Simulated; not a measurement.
AlNi$_{3}$ (Cu3Au type, space group No. 221), the unnamed program at the r²SCAN level (PAW), all energies at zero smearing, with the estimated change up to a 700 eV cutoff added, with one set of potentials and settings (totals compare only within such a set). Cell of 4 atoms (1 Al, 3 Ni): -18077.984 eV.

```csv
element,reference phase,E (eV/atom)
Al,"Fm-3m, 1 atoms in the cell",-540.4083
Ni,"Fm-3m, 1 atoms in the cell, spin-polarised",-5845.2912
```

Formation energy per atom, worked out: (-18077.984 − 1×(-540.4083) − 3×(-5845.2912))/4 = -0.425 eV/atom (-41 kJ per mol of atoms), at 0 K, without zero-point energy or fitted corrections.

Measured, for comparison: ΔH_f (eV/atom) -0.42 [room temperature; 298 K; as given in Amanda Wang, Ryan Kingsbury, Matthew McDermott et al., Scientific Reports (2021), doi:10.1038/s41598-021-94550-5] against -0.43. The calculation is for a static lattice.

Space group Pm-3m (Cu3Au type). Symmetry was held in the r²SCAN relaxation. Spin order of the final state: ferromagnetic, the only order run, not a proven ground state. Other orbital occupations within this spin state were not tried. The references are the lowest solids computed at this level, not always the standard phases.

Potentials: the later of the program's two PAW sets.
